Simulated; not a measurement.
# Al2H (doublet): one geometry, many settings at scale of all distances = 1.288

What do other methods and options give for Al2H (doublet) at this geometry, and how long do they take?

Program: an electronic-structure code, Gaussian basis. Level of theory: the settings change from run to run. These are calculated values, not measurements.

19 further runs of the same task are left out: 1 for a known fault of the program, 1 for a mislabelled method, 14 that didn't finish, 3 set aside as unsound or not needed.

## 1. The system

The geometry derives from a PBE0/def2-TZVP stationary point (not a proven minimum). All distances are scaled together.

3 atoms, charge 0, spin multiplicity 2.

Atoms are counted from 1 here; the program's logs count them from 0.

No contacts short enough for the rule that draws bonds.

As a file:

```csv
atom,x (Å),y (Å),z (Å)
Al1,0.0000,0.0000,0.4541
Al2,0.0000,0.0000,-2.9938
H3,0.0000,0.0000,2.5397
```

## 2. MRCISD+Q(relaxed)(1,3)/STO-3G

Input file in.yaml:

```yaml
crystal:
  periodic: [false, false, false]
  atoms:
    - {symbol: Al, position_ang: [0.000000, 0.000000, 0.454109]}
    - {symbol: Al, position_ang: [0.000000, 0.000000, -2.993787]}
    - {symbol: H, position_ang: [0.000000, 0.000000, 2.539678]}
basis:
  gaussian: {orbitals: STO-3G, point_charges: [{charge: -1.00, position_ang: [3.818, -0.487, 0.153]}]}
magnetization: {spin_polarized: false, initial_magnetization: 1}
correlation: {method: fic_mrcisd_q_relaxed, electrons: outside_noble_gas, active_space: {window: {electrons: 1, orbitals: 3}}}
scf: {lower_state_search: off}
```

Run with:

```bash
$ dft run in.yaml --threads 1 --pin off --events-out ev --progress --plain --max-ram 2393MiB
```

The log of the run:

```text
Functional definition: HF
  name "HF"
  cite "Fock, Z. Phys. 61, 126 (1930) doi:10.1007/BF01340294"
  parent pbe
  exchange = exact_x
  correlation = 0
these checks for a lower state are left out or cut short: stability, starts, cluster_reference, orbital_swaps, neighbouring_geometries, increment
194 factors; integrals over basis functions are off by at most 5.0e-5 eV
mean field evaluation 1: about -13013.3813 eV, gradient 1.2e1 eV
mean field evaluation 2: about -13013.3985 eV, gradient 1.2e1 eV
mean field evaluation 4: about -13015.3652 eV, gradient 5.7e-1 eV
mean field evaluation 8: about -13015.3727 eV, gradient 1.0e-1 eV
mean field evaluation 16: about -13015.5083 eV, gradient 7.7e-4 eV
mean field -13015.56400561 eV, -478.3131549399 hartree, gradient 1.7e-6 eV, S^2 0.750000; 0 other end points of the search recorded, 0 dependent functions left out
reference -13015.56400561 eV, -478.3131549399 hartree; 14, 13 occupied and 5, 6 virtual orbitals, 194 factors
state -13015.56400561 eV, -478.3131549399 hartree
contracted CI cycle   1: correlation 0.00000000 eV, 0.0000000000 hartree, residual 6.64e0 eV
contracted CI cycle   2: correlation -1.87816542 eV, -0.0690213061 hartree, residual 1.70e0 eV
contracted CI cycle   3: correlation -2.00498201 eV, -0.0736817298 hartree, residual 5.24e-1 eV
contracted CI cycle   4: correlation -2.01577421 eV, -0.0740783358 hartree, residual 2.31e-1 eV
contracted CI cycle   5: correlation -2.01743412 eV, -0.0741393364 hartree, residual 7.28e-2 eV
contracted CI cycle   6: correlation -2.01762657 eV, -0.0741464087 hartree, residual 2.46e-2 eV
contracted CI cycle   7: correlation -2.01765426 eV, -0.0741474264 hartree, residual 1.25e-2 eV
contracted CI cycle   8: correlation -2.01766230 eV, -0.0741477220 hartree, residual 6.02e-3 eV
contracted CI cycle   9: correlation -2.01766394 eV, -0.0741477822 hartree, residual 3.17e-3 eV
contracted CI cycle  10: correlation -2.01766441 eV, -0.0741477995 hartree, residual 1.36e-3 eV
contracted CI cycle  11: correlation -2.01766450 eV, -0.0741478029 hartree, residual 6.87e-4 eV
state -13015.56400561 eV, -478.3131549399 hartree; corrected -13017.78228186 eV, -478.3946750887 hartree
WARN: 2 active orbitals are nearly empty or full. The corrections depend on them more than the energy does, and are more stable in an active space without them
Total energy: -13017.78228186 eV, -478.3946750887 hartree
Checks for a lower state left out: stability, starts, cluster_reference, orbital_swaps, neighbouring_geometries, increment
```

Wall time 0.45 s (1 thread of Intel Xeon Platinum 8488C, shared host).

From the report: 3 determinants; active occupations 1.00, 0.00, 0.00. The report marks this result as in doubt.

## 3. CISD/6-31G

Input file in.yaml:

```yaml
crystal:
  periodic: [false, false, false]
  atoms:
    - {symbol: Al, position_ang: [0.000000, 0.000000, 0.454109]}
    - {symbol: Al, position_ang: [0.000000, 0.000000, -2.993787]}
    - {symbol: H, position_ang: [0.000000, 0.000000, 2.539678]}
basis:
  gaussian: {orbitals: 6-31G}
magnetization: {spin_polarized: false, initial_magnetization: 1}
correlation: {active_space: {ras: {orbitals: [13, 1, 14], electrons: 27, max_holes: 2, max_particles: 2}, fixed_orbitals: true}}
scf: {lower_state_search: light}
```

Launched as before.

The log of the run:

```text
Functional definition: HF
  name "HF"
  cite "Fock, Z. Phys. 61, 126 (1930) doi:10.1007/BF01340294"
  parent pbe
  exchange = exact_x
  correlation = 0
308 factors; integrals over basis functions are off by at most 1.5e-4 eV
mean field evaluation 1: about -13176.4346 eV, gradient 8.2e0 eV
mean field evaluation 2: about -13176.4355 eV, gradient 8.2e0 eV
mean field evaluation 4: about -13177.4631 eV, gradient 1.3e0 eV
mean field evaluation 8: about -13177.5526 eV, gradient 3.1e-2 eV
mean field evaluation 16: about -13170.7464 eV, gradient 1.8e0 eV
mean field evaluation 32: about -13174.6363 eV, gradient 1.4e-1 eV
mean field evaluation 64: about -13176.3981 eV, gradient 8.2e0 eV
mean field evaluation 96: about -13176.8579 eV, gradient 1.8e-6 eV
mean field evaluation 128: about -13177.5526 eV, gradient 2.9e-2 eV
mean field -13177.55256965 eV, -484.2661248687 hartree, gradient 3.1e-6 eV, S^2 0.750000; 13 other end points of the search recorded, 0 dependent functions left out
reference -13177.55256965 eV, -484.2661248687 hartree; 14, 13 occupied and 14, 15 virtual orbitals, 308 factors
state -13179.88105679 eV, -484.3516951928 hartree
Total energy: -13179.88105679 eV, -484.3516951928 hartree
```

Wall time 16 s (1 thread of Intel Xeon Platinum 8488C, shared host).

From the report: 25,539 determinants.

## 4. CCSDT on UHF/STO-3G

Input file in.yaml:

```yaml
crystal:
  periodic: [false, false, false]
  atoms:
    - {symbol: Al, position_ang: [0.000000, 0.000000, 0.454109]}
    - {symbol: Al, position_ang: [0.000000, 0.000000, -2.993787]}
    - {symbol: H, position_ang: [0.000000, 0.000000, 2.539678]}
basis:
  gaussian: {orbitals: STO-3G}
magnetization: {spin_polarized: true, initial_magnetization: 1}
correlation: {method: ccsdt, electrons: valence}
output: {forces: true}
```

Launched as before.

The log of the run:

```text
Functional definition: HF
  name "HF"
  cite "Fock, Z. Phys. 61, 126 (1930) doi:10.1007/BF01340294"
  parent pbe
  exchange = exact_x
  correlation = 0
290 factors; integrals over basis functions are off by at most 3.3e-8 eV
mean field evaluation 1: about -13012.8171 eV, gradient 9.6e0 eV
mean field evaluation 2: about -13012.8377 eV, gradient 9.5e0 eV
mean field evaluation 4: about -13015.0134 eV, gradient 6.8e-1 eV
mean field evaluation 8: about -13015.0393 eV, gradient 3.5e-2 eV
mean field evaluation 16: about -13015.0904 eV, gradient 2.5e-1 eV
mean field evaluation 32: about -13015.0260 eV, gradient 1.4e-2 eV
mean field evaluation 64: about -13015.0342 eV, gradient 2.3e-5 eV
mean field evaluation 96: about -13014.9826 eV, gradient 1.7e0 eV
mean field evaluation 128: about -13015.0342 eV, gradient 1.0e-3 eV
mean field evaluation 160: about -13012.0845 eV, gradient 2.0e0 eV
mean field evaluation 192: about -13012.5778 eV, gradient 2.4e-4 eV
mean field evaluation 224: about -13012.2064 eV, gradient 6.7e-3 eV
mean field evaluation 256: about -13012.1757 eV, gradient 6.7e-2 eV
mean field evaluation 288: about -13011.5819 eV, gradient 4.5e0 eV
mean field evaluation 320: about -13012.2425 eV, gradient 1.3e-2 eV
mean field evaluation 352: about -13012.1737 eV, gradient 1.7e0 eV
mean field evaluation 384: about -13011.7169 eV, gradient 4.2e0 eV
mean field evaluation 416: about -13012.2967 eV, gradient 3.2e0 eV
mean field evaluation 448: about -13015.1606 eV, gradient 2.3e-2 eV
mean field evaluation 480: about -13013.1644 eV, gradient 6.8e-4 eV
mean field evaluation 512: about -13012.6327 eV, gradient 5.2e-1 eV
mean field -13015.16078914 eV, -478.2983370081 hartree, gradient 6.7e-7 eV, S^2 0.750778; 24 other end points of the search recorded, 0 dependent functions left out
determinant -13015.16078914 eV, -478.2983370081 hartree, with singles and doubles -13017.36074163 eV, -478.3791837709 hartree
determinant -13015.03417875 eV, -478.2936841622 hartree, with singles and doubles -13017.22034001 eV, -478.3740241066 hartree
determinant -13013.16441039 eV, -478.2249714423 hartree, with singles and doubles -13014.76952185 eV, -478.2839582005 hartree
determinant -13012.75977445 eV, -478.2101013456 hartree, with singles and doubles -13014.36872068 eV, -478.2692290292 hartree
determinant -13012.63458643 eV, -478.2055007706 hartree, with singles and doubles -13015.60039571 eV, -478.3144922517 hartree
determinant -13012.59501897 eV, -478.2040466936 hartree, with singles and doubles -13014.09708236 eV, -478.2592465050 hartree
determinant -13012.57778496 eV, -478.2034133553 hartree, with singles and doubles -13014.07970950 eV, -478.2586080642 hartree
determinant -13012.52557804 eV, -478.2014947863 hartree, with singles and doubles -13015.13124873 eV, -478.2972514181 hartree
determinant -13012.23325187 eV, -478.1907519978 hartree, with singles and doubles -13013.75309330 eV, -478.2466051400 hartree
determinant -13012.21568005 eV, -478.1901062453 hartree, with singles and doubles -13013.73268344 eV, -478.2458550914 hartree
determinant -13012.20636519 eV, -478.1897639306 hartree, with singles and doubles -13013.73321929 eV, -478.2458747836 hartree
determinant -13012.17728813 eV, -478.1886953681 hartree, with singles and doubles -13013.73635892 eV, -478.2459901631 hartree
determinant -13012.16685095 eV, -478.1883118088 hartree, with singles and doubles -13013.68725372 eV, -478.2441855803 hartree
determinant -13015.16078914 eV, -478.2983370081 hartree, with singles and doubles -13017.36028905 eV, -478.3791671390 hartree
determinant -13015.03417875 eV, -478.2936841622 hartree, with singles and doubles -13017.21972940 eV, -478.3740016670 hartree
10 core orbitals not correlated: weight in the atoms' cores, before any rotation towards them, 1.000 or more for the frozen orbitals, at most 0.000 for the correlated occupied ones
reference -13015.16078914 eV, -478.2983370081 hartree; 4, 3 occupied and 5, 6 virtual orbitals, 290 factors
second order -1.30773760 eV of doubles, -0.00000000 eV of singles
cycle   1  -1.80776286 eV  change   -5.0e-1 eV  update   8.5e-2
cycle   2  -2.19933435 eV  change   -3.9e-1 eV  update   4.0e-2
cycle   3  -2.20239128 eV  change   -3.1e-3 eV  update   5.5e-3
cycle   4  -2.20368213 eV  change   -1.3e-3 eV  update   3.5e-3
cycle   5  -2.20572321 eV  change   -2.0e-3 eV  update   2.4e-3
cycle   6  -2.20540306 eV  change    3.2e-4 eV  update   1.7e-3
cycle   7  -2.20583513 eV  change   -4.3e-4 eV  update   1.1e-3
cycle   8  -2.20642484 eV  change   -5.9e-4 eV  update   6.1e-4
cycle   9  -2.20639676 eV  change    2.8e-5 eV  update   4.8e-4
cycle  10  -2.20628456 eV  change    1.1e-4 eV  update   2.3e-4
cycle  11  -2.20621258 eV  change    7.2e-5 eV  update   1.2e-4
cycle  12  -2.20623239 eV  change   -2.0e-5 eV  update   1.1e-4
cycle  13  -2.20628838 eV  change   -5.6e-5 eV  update   1.1e-4
cycle  14  -2.20629795 eV  change   -9.6e-6 eV  update   5.8e-5
cycle  15  -2.20629033 eV  change    7.6e-6 eV  update   1.9e-5
cycle  16  -2.20628056 eV  change    9.8e-6 eV  update   7.3e-6
cycle  17  -2.20627788 eV  change    2.7e-6 eV  update   4.2e-6
cycle  18  -2.20627748 eV  change    4.0e-7 eV  update   2.4e-6
cycle  19  -2.20627840 eV  change   -9.2e-7 eV  update   1.6e-6
cycle  20  -2.20627927 eV  change   -8.7e-7 eV  update   1.0e-6
cycle  21  -2.20627948 eV  change   -2.1e-7 eV  update   7.7e-7
cycle  22  -2.20627930 eV  change    1.8e-7 eV  update   3.9e-7
cycle  23  -2.20627917 eV  change    1.3e-7 eV  update   3.4e-7
cycle  24  -2.20627917 eV  change   3.3e-10 eV  update   2.3e-7
cycle  25  -2.20627920 eV  change   -3.5e-8 eV  update   1.3e-7
cycle  26  -2.20627922 eV  change   -1.4e-8 eV  update   8.6e-8
cycle  27  -2.20627923 eV  change   -1.6e-8 eV  update   4.2e-8
the calculation of the forces begins
Total energy: -13017.36706837 eV, -478.3794162745 hartree
Atom 0 at     0.000000     0.000000     0.454109 Å, force     0.000000    -0.000000     3.757215 eV/Å
Atom 1 at     0.000000     0.000000    -2.993787 Å, force    -0.000000     0.000000     0.253371 eV/Å
Atom 2 at     0.000000     0.000000     2.539678 Å, force     0.000000     0.000000    -4.010586 eV/Å
Dipole moment:    -0.000000    -0.000000    -0.466873 e Å
```

Run time: 3.3 s. Hardware: 1 thread of Intel Xeon Platinum 8488C, shared host.

From the report: ⟨S²⟩ of the determinant 0.751 (pure doublet: 0.75); correlation -2.2063 eV; T1 0.019; largest double amplitude 0.11.

## 5. CCSD/def2-SVP

Input file in.yaml:

```yaml
crystal:
  periodic: [false, false, false]
  atoms:
    - {symbol: Al, position_ang: [0.000000, 0.000000, 0.454109]}
    - {symbol: Al, position_ang: [0.000000, 0.000000, -2.993787]}
    - {symbol: H, position_ang: [0.000000, 0.000000, 2.539678]}
basis:
  gaussian: {orbitals: def2-SVP}
magnetization: {spin_polarized: false, initial_magnetization: 1}
hamiltonian: {xc: {name: PBE}}
correlation: {method: ccsd, electrons: outside_noble_gas}
accuracy: high
```

Same command.

The log of the run:

```text
Functional definition: PBE
  name "PBE"
  cite "Perdew, Burke & Ernzerhof, Phys. Rev. Lett. 77, 3865 (1996) doi:10.1103/PhysRevLett.77.3865"
  parent pbe
  parameter kappa = 0.804
  parameter beta = 0.06672455060314922
  exchange = pbe_x(kappa = kappa, mu = beta*pi^2/3)
  correlation = pbe_c(beta = beta)
669 factors; integrals over basis functions are off by at most 5.3e-9 eV
mean field evaluation 1: about -13193.3293 eV, gradient 1.3e1 eV
mean field evaluation 2: about -13193.3278 eV, gradient 1.3e1 eV
mean field evaluation 4: about -13193.5449 eV, gradient 1.2e1 eV
mean field evaluation 8: about -13194.7958 eV, gradient 7.3e-1 eV
mean field evaluation 16: about -13194.7992 eV, gradient 8.3e-9 eV
mean field evaluation 32: about -13193.5684 eV, gradient 4.6e0 eV
mean field evaluation 64: about -13194.7992 eV, gradient 1.6e-8 eV
mean field evaluation 96: about -13194.3227 eV, gradient 3.6e0 eV
mean field evaluation 128: about -13189.2780 eV, gradient 4.1e0 eV
mean field evaluation 160: about -13194.7986 eV, gradient 7.6e-2 eV
mean field -13194.79917672 eV, -484.8999259882 hartree, gradient 3.5e-8 eV, S^2 0.750000; 13 other end points of the search recorded, 0 dependent functions left out
mean field evaluation 192: about -13174.1694 eV, gradient 1.2e-1 eV
mean field evaluation 224: about -13173.5807 eV, gradient 9.4e-2 eV
mean field evaluation 256: about -13174.1737 eV, gradient 8.3e-2 eV
mean field evaluation 288: about -13174.1185 eV, gradient 1.7e0 eV
10 core orbitals not correlated: weight in the atoms' cores, before any rotation towards them, 1.000 or more for the frozen orbitals, at most 0.000 for the correlated occupied ones
reference -13173.46153675 eV, -484.1157821826 hartree; 4, 3 occupied and 27, 28 virtual orbitals, 669 factors
second order -2.69014794 eV of doubles, -0.28207913 eV of singles
cycle   1  -3.41005527 eV  change   -5.0e-1 eV  update   9.3e-2
cycle   2  -3.66116783 eV  change   -2.5e-1 eV  update   4.7e-2
cycle   3  -3.75279924 eV  change   -9.2e-2 eV  update   2.6e-2
cycle   4  -3.77068124 eV  change   -1.8e-2 eV  update   1.5e-2
cycle   5  -3.78316031 eV  change   -1.2e-2 eV  update   9.5e-3
cycle   6  -3.78637285 eV  change   -3.2e-3 eV  update   5.2e-3
cycle   7  -3.78593646 eV  change    4.4e-4 eV  update   1.8e-3
cycle   8  -3.78717492 eV  change   -1.2e-3 eV  update   7.1e-4
cycle   9  -3.78753513 eV  change   -3.6e-4 eV  update   2.8e-4
cycle  10  -3.78736145 eV  change    1.7e-4 eV  update   1.2e-4
cycle  11  -3.78743509 eV  change   -7.4e-5 eV  update   5.3e-5
cycle  12  -3.78741513 eV  change    2.0e-5 eV  update   2.4e-5
cycle  13  -3.78743740 eV  change   -2.2e-5 eV  update   1.0e-5
cycle  14  -3.78743904 eV  change   -1.6e-6 eV  update   5.3e-6
cycle  15  -3.78743791 eV  change    1.1e-6 eV  update   3.1e-6
cycle  16  -3.78743697 eV  change    9.4e-7 eV  update   1.7e-6
cycle  17  -3.78743674 eV  change    2.3e-7 eV  update   8.2e-7
cycle  18  -3.78743695 eV  change   -2.1e-7 eV  update   3.7e-7
cycle  19  -3.78743710 eV  change   -1.4e-7 eV  update   1.7e-7
cycle  20  -3.78743720 eV  change   -1.0e-7 eV  update   7.9e-8
cycle  21  -3.78743716 eV  change    3.4e-8 eV  update   4.9e-8
cycle  22  -3.78743719 eV  change   -2.6e-8 eV  update   3.4e-8
cycle  23  -3.78743706 eV  change    1.3e-7 eV  update   1.3e-7
cycle  24  -3.78743703 eV  change    2.9e-8 eV  update   5.3e-8
cycle  25  -3.78743702 eV  change    1.1e-8 eV  update   2.0e-8
cycle  26  -3.78743701 eV  change    3.8e-9 eV  update   8.6e-9
cycle  27  -3.78743701 eV  change    3.6e-9 eV  update   4.1e-9
cycle  28  -3.78743701 eV  change    1.9e-9 eV  update   2.3e-9
cycle  29  -3.78743701 eV  change    2.2e-9 eV  update   1.4e-9
cycle  30  -3.78743701 eV  change   5.3e-10 eV  update  7.7e-10
WARN: these amplitudes may be one of several solutions (largest doubles amplitude 0.08, level shift 0.34 eV)
Total energy: -13177.24897375 eV, -484.2549679253 hartree
```

Run time: 15 s. Hardware: 1 thread of Intel Xeon Platinum 8488C, shared host.

From the report: correlation -3.7874 eV; T1 0.070; largest double amplitude 0.08. The orbitals are Kohn-Sham ones, so correlation energy and T1 don't compare with those on Hartree-Fock orbitals. The report flags that the cluster equations may have other roots.

[end of part 1 of 2]
